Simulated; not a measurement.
# BH (singlet): one geometry, many settings at distance B1–H2 = 1.122 Å

What do other methods and options give for BH (singlet) at this geometry, and how long do they take?

Computed with an electronic-structure code, Gaussian basis. Level: the settings change from run to run.

14 further runs of the same task are left out: 9 that didn't finish, 5 set aside as unsound or not needed.

## Step 1: The geometry

The geometry derives from a PBE0/def2-TZVP stationary point (not a proven minimum). One bond is set to the value named and the two fragments are kept rigid.

2 atoms, charge 0, spin multiplicity 1.

Atoms are counted from 1 here; the program's logs count them from 0.

Bond lengths: B1–H2 1.122 Å.

As a file:

```mol
BH
  3D, bonds by distance, orders not assigned

  2  1  0  0  0  0  0  0  0  0999 V2000
    0.0000    0.0000    0.0000 B   0  0
    0.0000    0.0000    1.1220 H   0  0
  1  2  8  0
M  END
```

## Step 2: CISDT/def2-mTZVP

File in.yaml:

```yaml
crystal:
  periodic: [false, false, false]
  atoms:
    - {symbol: B, position_ang: [0.000000, 0.000000, 0.000000]}
    - {symbol: H, position_ang: [0.000000, 0.000000, 1.122000]}
basis:
  gaussian: {orbitals: def2-mTZVP}
correlation: {active_space: {ras: {orbitals: [2, 0, 19], electrons: 4, max_holes: 3, max_particles: 3}, fixed_orbitals: true}}
output: {forces: true}
```

Command:

```
$ dft run in.yaml --threads 1 --pin off --events-out ev --progress --plain --max-ram 2393MiB
```

Output:

```text
Functional definition: HF
  name "HF"
  cite "Fock, Z. Phys. 61, 126 (1930) doi:10.1007/BF01340294"
  parent pbe
  exchange = exact_x
  correlation = 0
210 factors; integrals over basis functions are off by at most 1.1e-3 eV
mean field evaluation 1: about -683.3058 eV, gradient 7.4e0 eV
mean field evaluation 2: about -683.3042 eV, gradient 7.4e0 eV
mean field evaluation 4: about -683.6425 eV, gradient 4.5e-1 eV
mean field evaluation 8: about -683.6447 eV, gradient 1.7e-4 eV
mean field -683.64470661 eV, -25.1234795770 hartree, gradient 1.6e-6 eV, S^2 0.000000; 0 other end points of the search recorded, 0 dependent functions left out
reference -683.64470661 eV, -25.1234795770 hartree; 3, 3 occupied and 19, 19 virtual orbitals, 210 factors
state -685.71058976 eV, -25.1993993824 hartree
the calculation of the forces begins
Total energy: -685.71058976 eV, -25.1993993824 hartree
Atom 0 at     0.000000     0.000000     0.000000 Å, force     0.000000    -0.000000    -2.723384 eV/Å
Atom 1 at     0.000000     0.000000     1.122000 Å, force    -0.000000     0.000000     2.723384 eV/Å
Dipole moment:    -0.000000     0.000000     0.345574 e Å
```

It took 0.6 s on 1 thread of Arm Neoverse V2, shared host.

From the report: 4,479 determinants.

## Step 3: MP2 on UHF/def2-TZVP

File in.yaml:

```yaml
crystal:
  periodic: [false, false, false]
  atoms:
    - {symbol: B, position_ang: [0.000000, 0.000000, 0.000000]}
    - {symbol: H, position_ang: [0.000000, 0.000000, 1.122000]}
basis:
  gaussian: {orbitals: def2-TZVP}
magnetization: {spin_polarized: true, initial_magnetization: 0}
correlation: {method: mp2, electrons: valence}
scf: {lower_state_search: full}
```

Same command.

Output:

```text
Functional definition: HF
  name "HF"
  cite "Fock, Z. Phys. 61, 126 (1930) doi:10.1007/BF01340294"
  parent pbe
  exchange = exact_x
  correlation = 0
242 factors; integrals over basis functions are off by at most 1.2e-3 eV
mean field evaluation 1: about -683.3548 eV, gradient 5.3e0 eV
mean field evaluation 2: about -683.3545 eV, gradient 5.3e0 eV
mean field evaluation 4: about -683.7060 eV, gradient 3.0e-1 eV
mean field evaluation 8: about -683.7081 eV, gradient 2.2e-4 eV
mean field evaluation 16: about -683.8986 eV, gradient 3.5e-1 eV
mean field evaluation 32: about -683.7081 eV, gradient 1.3e-6 eV
mean field -683.90644825 eV, -25.1330984047 hartree, gradient 2.4e-6 eV, S^2 0.500869; 4 other end points of the search recorded, 0 dependent functions left out
1 core orbitals not correlated: weight in the atoms' cores, before any rotation towards them, 1.000 or more for the frozen orbitals, at most 0.000 for the correlated occupied ones
reference -683.90644825 eV, -25.1330984047 hartree; 2, 2 occupied and 34, 34 virtual orbitals, 242 factors
second order -1.55463708 eV of doubles, -0.00000000 eV of singles
Total energy: -685.46108533 eV, -25.1902302635 hartree
```

It took 0.15 s on 1 thread of Arm Neoverse V2, shared host.

From the report: ⟨S²⟩ of the determinant 0.501 (pure singlet: 0.00). The determinant is far from a pure spin state, so its energy mixes those of several spin states (harmless only where they are near-degenerate, as at dissociation).

## Step 4: MP2 on RHF/def2-mTZVP

File in.yaml:

```yaml
crystal:
  periodic: [false, false, false]
  atoms:
    - {symbol: B, position_ang: [0.000000, 0.000000, 0.000000]}
    - {symbol: H, position_ang: [0.000000, 0.000000, 1.122000]}
basis:
  gaussian: {orbitals: def2-mTZVP}
magnetization: {spin_polarized: false}
hamiltonian: {pseudopotentials: {relativity: scalar}}
correlation: {method: mp2, electrons: valence}
scf: {lower_state_search: full}
output: {forces: true}
```

Launched as before.

Output:

```text
Functional definition: HF
  name "HF"
  cite "Fock, Z. Phys. 61, 126 (1930) doi:10.1007/BF01340294"
  parent pbe
  exchange = exact_x
  correlation = 0
210 factors; integrals over basis functions are off by at most 1.1e-3 eV
mean field evaluation 1: about -683.4824 eV, gradient 7.4e0 eV
mean field evaluation 2: about -683.4807 eV, gradient 7.4e0 eV
mean field evaluation 4: about -683.8192 eV, gradient 4.5e-1 eV
mean field evaluation 8: about -683.8213 eV, gradient 1.7e-4 eV
mean field -683.82134933 eV, -25.1299710771 hartree, gradient 1.6e-6 eV, S^2 0.000000; 0 other end points of the search recorded, 0 dependent functions left out; unrestricted orbitals would lower it
1 core orbitals not correlated: weight in the atoms' cores, before any rotation towards them, 1.000 or more for the frozen orbitals, at most 0.000 for the correlated occupied ones
reference -683.82134933 eV, -25.1299710771 hartree; 2, 2 occupied and 19, 19 virtual orbitals, 210 factors
second order -1.44756267 eV of doubles, -0.00000000 eV of singles
the calculation of the forces begins
mean field evaluation 16: about -683.8240 eV, gradient 7.4e-2 eV
Total energy: -685.26891200 eV, -25.1831680241 hartree
Relativity: scalar
Atom 0 at     0.000000     0.000000     0.000000 Å, force     0.000000     0.000000    -2.564136 eV/Å
Atom 1 at     0.000000     0.000000     1.122000 Å, force    -0.000000    -0.000000     2.564136 eV/Å
Dipole moment:    -0.000000    -0.000000     0.405154 e Å
```

Run time: 0.12 s. Hardware: 1 thread of Arm Neoverse V2, shared host.

## Step 5: CISD/cc-pVTZ-DK

File in.yaml:

```yaml
crystal:
  periodic: [false, false, false]
  atoms:
    - {symbol: B, position_ang: [0.000000, 0.000000, 0.000000]}
    - {symbol: H, position_ang: [0.000000, 0.000000, 1.122000]}
basis:
  gaussian: {orbitals: cc-pVTZ-DK}
correlation: {active_space: {ras: {orbitals: [2, 0, 41], electrons: 4, max_holes: 2, max_particles: 2}, fixed_orbitals: true}}
```

Same command.

Output:

```text
Functional definition: HF
  name "HF"
  cite "Fock, Z. Phys. 61, 126 (1930) doi:10.1007/BF01340294"
  parent pbe
  exchange = exact_x
  correlation = 0
250 factors; integrals over basis functions are off by at most 1.3e-3 eV
mean field evaluation 1: about -683.5336 eV, gradient 7.6e0 eV
mean field evaluation 2: about -683.5330 eV, gradient 7.6e0 eV
mean field evaluation 4: about -683.8778 eV, gradient 4.2e-1 eV
mean field evaluation 8: about -683.8794 eV, gradient 2.4e-4 eV
mean field -683.87944240 eV, -25.1321059582 hartree, gradient 1.1e-6 eV, S^2 0.000000; 0 other end points of the search recorded, 0 dependent functions left out
reference -683.87944240 eV, -25.1321059582 hartree; 3, 3 occupied and 41, 41 virtual orbitals, 250 factors
state -686.46340670 eV, -25.2270648947 hartree
Total energy: -686.46340670 eV, -25.2270648947 hartree
Relativity: scalar
```

Run time: 0.66 s. Hardware: 1 thread of Arm Neoverse V2, shared host.

From the report: 2,553 determinants.

## Step 6: BCCD(T) on RHF/def2-mTZVP

File in.yaml:

```yaml
crystal:
  periodic: [false, false, false]
  atoms:
    - {symbol: B, position_ang: [0.000000, 0.000000, 0.000000]}
    - {symbol: H, position_ang: [0.000000, 0.000000, 1.122000]}
basis:
  gaussian: {orbitals: def2-mTZVP}
magnetization: {spin_polarized: false}
correlation: {method: bccd_t, electrons: valence, diis_vectors: 1}
output: {forces: true}
```

The command is unchanged.

Output:

```text
Functional definition: HF
  name "HF"
  cite "Fock, Z. Phys. 61, 126 (1930) doi:10.1007/BF01340294"
  parent pbe
  exchange = exact_x
  correlation = 0
210 factors; integrals over basis functions are off by at most 1.1e-3 eV
mean field evaluation 1: about -683.3058 eV, gradient 7.4e0 eV
mean field evaluation 2: about -683.3042 eV, gradient 7.4e0 eV
mean field evaluation 4: about -683.6425 eV, gradient 4.5e-1 eV
mean field evaluation 8: about -683.6447 eV, gradient 1.7e-4 eV
mean field evaluation 16: about -683.6447 eV, gradient 1.6e-6 eV
mean field -683.64470661 eV, -25.1234795770 hartree, gradient 1.6e-6 eV, S^2 0.000000; 0 other end points of the search recorded, 0 dependent functions left out; unrestricted orbitals would lower it
1 core orbitals not correlated: weight in the atoms' cores, before any rotation towards them, 1.000 or more for the frozen orbitals, at most 0.000 for the correlated occupied ones
reference -683.64470661 eV, -25.1234795770 hartree; 2, 2 occupied and 19, 19 virtual orbitals, 210 factors
second order -1.44721964 eV of doubles, -0.00000000 eV of singles
cycle   1  -1.81051275 eV  change   -3.6e-1 eV  update   6.2e-2
cycle   2  -2.05162657 eV  change   -2.4e-1 eV  update   3.3e-2
cycle   3  -2.07078609 eV  change   -1.9e-2 eV  update   9.7e-3
cycle   4  -2.07362282 eV  change   -2.8e-3 eV  update   4.2e-3
cycle   5  -2.07183727 eV  change    1.8e-3 eV  update   1.6e-3
cycle   6  -2.07027239 eV  change    1.6e-3 eV  update   8.3e-4
cycle   7  -2.06967970 eV  change    5.9e-4 eV  update   3.3e-4
cycle   8  -2.06923118 eV  change    4.5e-4 eV  update   1.8e-4
cycle   9  -2.06907352 eV  change    1.6e-4 eV  update   9.4e-5
cycle  10  -2.06895777 eV  change    1.2e-4 eV  update   5.8e-5
cycle  11  -2.06894341 eV  change    1.4e-5 eV  update   2.7e-5
cycle  12  -2.06895009 eV  change   -6.7e-6 eV  update   1.4e-5
cycle  13  -2.06895957 eV  change   -9.5e-6 eV  update   6.0e-6
cycle  14  -2.06896777 eV  change   -8.2e-6 eV  update   3.4e-6
cycle  15  -2.06897091 eV  change   -3.1e-6 eV  update   1.9e-6
cycle  16  -2.06897310 eV  change   -2.2e-6 eV  update   1.2e-6
perturbative correction -0.03819847 eV, -0.0014037677 hartree
the calculation of the forces begins
Total energy: -685.75187818 eV, -25.2009167039 hartree
Atom 0 at     0.000000     0.000000     0.000000 Å, force    -0.000000     0.000000    -2.739178 eV/Å
Atom 1 at     0.000000     0.000000     1.122000 Å, force    -0.000000    -0.000000     2.739178 eV/Å
Dipole moment:     0.000000    -0.000000     0.339079 e Å
```

It took 0.24 s on 1 thread of Arm Neoverse V2, shared host.

From the report: correlation -2.1072 eV; largest double amplitude 0.11.

## Step 7: CASSCF(2,10)/def2-SVP

File in.yaml:

```yaml
crystal:
  periodic: [false, false, false]
  atoms:
    - {symbol: B, position_ang: [0.000000, 0.000000, 0.000000]}
    - {symbol: H, position_ang: [0.000000, 0.000000, 1.122000]}
basis:
  gaussian: {orbitals: def2-SVP}
correlation: {active_space: {window: {electrons: 2, orbitals: 10}}}
scf: {lower_state_search: light}
```

Launched as before.

Output:

```text
Functional definition: HF
  name "HF"
  cite "Fock, Z. Phys. 61, 126 (1930) doi:10.1007/BF01340294"
  parent pbe
  exchange = exact_x
  correlation = 0
197 factors; integrals over basis functions are off by at most 8.0e-4 eV
mean field evaluation 1: about -682.5139 eV, gradient 7.5e0 eV
mean field evaluation 2: about -682.5137 eV, gradient 7.5e0 eV
mean field evaluation 4: about -682.8352 eV, gradient 4.0e-1 eV
mean field evaluation 8: about -682.8368 eV, gradient 1.9e-4 eV
mean field -682.83676539 eV, -25.0937882847 hartree, gradient 1.3e-6 eV, S^2 0.000000; 0 other end points of the search recorded, 0 dependent functions left out
reference -682.83676539 eV, -25.0937882847 hartree; 3, 3 occupied and 16, 16 virtual orbitals, 197 factors
state -684.06362715 eV, -25.1388746229 hartree
Total energy: -684.06362715 eV, -25.1388746229 hartree
```

Run time: 1.1 s. Hardware: 1 thread of Arm Neoverse V2, shared host.

From the report: 100 determinants; active occupations 1.85, 0.07, 0.07, 0.01, 0.00, 0.00, 0.00, 0.00, 0.00, 0.00.

## Step 8: CCSDT on RHF/def2-mTZVP

File in.yaml:

```yaml
crystal:
  periodic: [false, false, false]
  atoms:
    - {symbol: B, position_ang: [0.000000, 0.000000, 0.000000]}
    - {symbol: H, position_ang: [0.000000, 0.000000, 1.122000]}
basis:
  gaussian: {orbitals: def2-mTZVP, fitting: {mean_field: def2-universal-jkfit}}
magnetization: {spin_polarized: false}
correlation: {method: ccsdt, electrons: outside_noble_gas}
```

Same command.

Output:

```text
Functional definition: HF
  name "HF"
  cite "Fock, Z. Phys. 61, 126 (1930) doi:10.1007/BF01340294"
  parent pbe
  exchange = exact_x
  correlation = 0
93 factors; integrals over basis functions are off by at most 3.1e-1 eV
mean field evaluation 1: about -683.3050 eV, gradient 7.4e0 eV
mean field evaluation 2: about -683.6007 eV, gradient 2.3e0 eV
mean field evaluation 4: about -683.6448 eV, gradient 9.2e-2 eV
mean field evaluation 8: about -683.6007 eV, gradient 2.3e0 eV
mean field -683.64494581 eV, -25.1234883673 hartree, gradient 1.6e-6 eV, S^2 0.000000; 0 other end points of the search recorded, 0 dependent functions left out; unrestricted orbitals would lower it
1 core orbitals not correlated: weight in the atoms' cores, before any rotation towards them, 1.000 or more for the frozen orbitals, at most 0.000 for the correlated occupied ones
reference -683.64494581 eV, -25.1234883673 hartree; 2, 2 occupied and 19, 19 virtual orbitals, 93 factors
second order -1.44322546 eV of doubles, -0.00000000 eV of singles
cycle   1  -1.80530876 eV  change   -3.6e-1 eV  update   6.3e-2
cycle   2  -2.09683773 eV  change   -2.9e-1 eV  update   3.5e-2
cycle   3  -2.11312957 eV  change   -1.6e-2 eV  update   1.0e-2
cycle   4  -2.11830645 eV  change   -5.2e-3 eV  update   3.3e-3
cycle   5  -2.11599625 eV  change    2.3e-3 eV  update   1.4e-3
cycle   6  -2.11648984 eV  change   -4.9e-4 eV  update   4.7e-4
cycle   7  -2.11675713 eV  change   -2.7e-4 eV  update   1.4e-4
cycle   8  -2.11662710 eV  change    1.3e-4 eV  update   4.3e-5
cycle   9  -2.11662151 eV  change    5.6e-6 eV  update   1.1e-5
cycle  10  -2.11662874 eV  change   -7.2e-6 eV  update   3.1e-6
cycle  11  -2.11662824 eV  change    5.0e-7 eV  update   7.4e-7
cycle  12  -2.11662803 eV  change    2.1e-7 eV  update   2.3e-7
Total energy: -685.76157384 eV, -25.2012730127 hartree
```

Run time: 0.18 s. Hardware: 1 thread of Arm Neoverse V2, shared host.

From the report: correlation -2.1166 eV; T1 0.014; largest double amplitude 0.11.

## Step 9: BCCD(T) on UHF/def2-TZVP

File in.yaml:

```yaml
crystal:
  periodic: [false, false, false]
  atoms:
    - {symbol: B, position_ang: [0.000000, 0.000000, 0.000000]}
    - {symbol: H, position_ang: [0.000000, 0.000000, 1.122000]}
basis:
  gaussian: {orbitals: def2-TZVP}
magnetization: {spin_polarized: true, initial_magnetization: 0}
correlation: {method: bccd_t, electrons: all}
output: {forces: true}
```

Launched as before.

Output:

```text
Functional definition: HF
  name "HF"
  cite "Fock, Z. Phys. 61, 126 (1930) doi:10.1007/BF01340294"
  parent pbe
  exchange = exact_x
  correlation = 0
242 factors; integrals over basis functions are off by at most 1.2e-3 eV
mean field evaluation 1: about -683.3548 eV, gradient 5.3e0 eV
mean field evaluation 2: about -683.3545 eV, gradient 5.3e0 eV
mean field evaluation 4: about -683.7060 eV, gradient 3.0e-1 eV
mean field evaluation 8: about -683.7081 eV, gradient 2.2e-4 eV
mean field evaluation 16: about -683.8986 eV, gradient 3.5e-1 eV
mean field evaluation 32: about -683.7081 eV, gradient 1.1e-3 eV
mean field evaluation 64: about -683.9064 eV, gradient 1.2e-3 eV
mean field evaluation 96: about -679.6689 eV, gradient 1.0e1 eV
mean field evaluation 128: about -682.2848 eV, gradient 2.4e-2 eV
mean field -683.90644825 eV, -25.1330984047 hartree, gradient 2.4e-6 eV, S^2 0.500869; 5 other end points of the search recorded, 0 dependent functions left out
determinant -683.90644825 eV, -25.1330984047 hartree, with singles and doubles -686.71797052 eV, -25.2364199425 hartree
determinant -682.28482019 eV, -25.0735046726 hartree, with singles and doubles -685.14694639 eV, -25.1786858705 hartree
reference -683.90644825 eV, -25.1330984047 hartree; 3, 3 occupied and 34, 34 virtual orbitals, 242 factors
second order -1.97459350 eV of doubles, -0.00000000 eV of singles
cycle   1  -2.90042494 eV  change   -3.4e-1 eV  update   4.8e-2
cycle   2  -2.85470180 eV  change    4.6e-2 eV  update   2.3e-2
cycle   3  -2.83100098 eV  change    2.4e-2 eV  update   1.5e-2
cycle   4  -2.82669113 eV  change    4.3e-3 eV  update   9.4e-3
cycle   5  -2.82873979 eV  change   -2.0e-3 eV  update   6.5e-3
cycle   6  -2.83520034 eV  change   -6.5e-3 eV  update   4.4e-3
cycle   7  -2.83662157 eV  change   -1.4e-3 eV  update   2.5e-3
cycle   8  -2.83535867 eV  change    1.3e-3 eV  update   9.6e-4
cycle   9  -2.83584902 eV  change   -4.9e-4 eV  update   3.9e-4
cycle  10  -2.83604717 eV  change   -2.0e-4 eV  update   1.9e-4
cycle  11  -2.83581305 eV  change    2.3e-4 eV  update   1.0e-4
cycle  12  -2.83568561 eV  change    1.3e-4 eV  update   5.8e-5
cycle  13  -2.83574808 eV  change   -6.2e-5 eV  update   3.1e-5
cycle  14  -2.83576019 eV  change   -1.2e-5 eV  update   1.5e-5
cycle  15  -2.83575713 eV  change    3.1e-6 eV  update   7.6e-6
cycle  16  -2.83575153 eV  change    5.6e-6 eV  update   3.0e-6
cycle  17  -2.83575197 eV  change   -4.3e-7 eV  update   1.2e-6
cycle  18  -2.83575204 eV  change   -7.4e-8 eV  update   4.1e-7
perturbative correction -0.05827712 eV, -0.0021416448 hartree
the calculation of the forces begins
Total energy: -686.80047741 eV, -25.2394520147 hartree
Atom 0 at     0.000000     0.000000     0.000000 Å, force     0.000000     0.000000    -2.854939 eV/Å
Atom 1 at     0.000000     0.000000     1.122000 Å, force     0.000000    -0.000000     2.854939 eV/Å
Dipole moment:    -0.000000     0.000000     0.356441 e Å
```

It took 1.6 s on 1 thread of Arm Neoverse V2, shared host.

From the report: ⟨S²⟩ of the determinant 0.501 (pure singlet: 0.00); correlation -2.8940 eV; largest double amplitude 0.10. The determinant is far from a pure spin state, so its energy mixes those of several spin states (harmless only where they are near-degenerate, as at dissociation).

## Step 10: BCCD(T) on RHF/6-31G*

File in.yaml:

```yaml
crystal:
  periodic: [false, false, false]
  atoms:
    - {symbol: B, position_ang: [0.000000, 0.000000, 0.000000]}
    - {symbol: H, position_ang: [0.000000, 0.000000, 1.122000]}
basis:
  gaussian: {orbitals: "6-31G*"}
magnetization: {spin_polarized: false}
correlation: {method: bccd_t, electrons: all}
scf: {omitted_lower_state_checks: [cluster_reference]}
```

The command is unchanged.

Output:

```text
Functional definition: HF
  name "HF"
  cite "Fock, Z. Phys. 61, 126 (1930) doi:10.1007/BF01340294"
  parent pbe
  exchange = exact_x
  correlation = 0
these checks for a lower state are left out or cut short: cluster_reference
171 factors; integrals over basis functions are off by at most 6.1e-4 eV
mean field evaluation 1: about -683.0718 eV, gradient 7.6e0 eV
mean field evaluation 2: about -683.0707 eV, gradient 7.6e0 eV
mean field evaluation 4: about -683.3644 eV, gradient 3.7e-1 eV
mean field evaluation 8: about -683.3652 eV, gradient 1.6e-4 eV
mean field -683.36519618 eV, -25.1132077581 hartree, gradient 3.7e-6 eV, S^2 0.000000; 0 other end points of the search recorded, 0 dependent functions left out; unrestricted orbitals would lower it
reference -683.36519618 eV, -25.1132077581 hartree; 3, 3 occupied and 14, 14 virtual orbitals, 171 factors
second order -1.55163465 eV of doubles, -0.00000000 eV of singles
cycle   1  -1.93322219 eV  change   -3.8e-1 eV  update   6.3e-2
cycle   2  -2.18734343 eV  change   -2.5e-1 eV  update   3.4e-2
cycle   3  -2.20228131 eV  change   -1.5e-2 eV  update   9.9e-3
cycle   4  -2.20678900 eV  change   -4.5e-3 eV  update   2.6e-3
cycle   5  -2.20493226 eV  change    1.9e-3 eV  update   9.1e-4
cycle   6  -2.20559873 eV  change   -6.7e-4 eV  update   2.3e-4
cycle   7  -2.20561657 eV  change   -1.8e-5 eV  update   3.8e-5
cycle   8  -2.20558453 eV  change    3.2e-5 eV  update   8.3e-6
cycle   9  -2.20559144 eV  change   -6.9e-6 eV  update   1.4e-6
perturbative correction -0.03982682 eV, -0.0014636088 hartree
Total energy: -685.61061445 eV, -25.1957253575 hartree
Checks for a lower state left out: cluster_reference
```

Wall time 0.12 s (1 thread of Arm Neoverse V2, shared host).

From the report: correlation -2.2454 eV; largest double amplitude 0.14.

## Step 11: The runs in one table

```tsv
level	correlated	functions	energy (eV)	time
CISDT/def2-mTZVP	outside noble gas	22	-685.7106	0.6 s
MP2 on UHF/def2-TZVP	valence	37	-685.4611	0.15 s
MP2 on RHF/def2-mTZVP (relativity set)	valence	22	-685.2689	0.12 s
CISD/cc-pVTZ-DK	outside noble gas	44	-686.4634	0.66 s
BCCD(T) on RHF/def2-mTZVP	valence	22	-685.7519	0.24 s
CASSCF(2,10)/def2-SVP		19	-684.0636	1.1 s
CCSDT on RHF/def2-mTZVP	outside noble gas	22	-685.7616	0.18 s
BCCD(T) on UHF/def2-TZVP	all	37	-686.8005	1.6 s
BCCD(T) on RHF/6-31G*	all	17	-685.6106	0.12 s
```

## Step 12: Summary of results

| quantity | value |
| --- | --- |
| runs | 9 |
| quickest | MP2 on RHF/def2-mTZVP (relativity set), 0.12 s |
| slowest | BCCD(T) on UHF/def2-TZVP, 1.6 s |

In words: Total energies in different bases, with other cores or another treatment of relativity can't be set against each other. BCCD(T) on UHF/def2-TZVP took 14 times as long as MP2 on RHF/def2-mTZVP (relativity set); the jobs differ in more than the method.
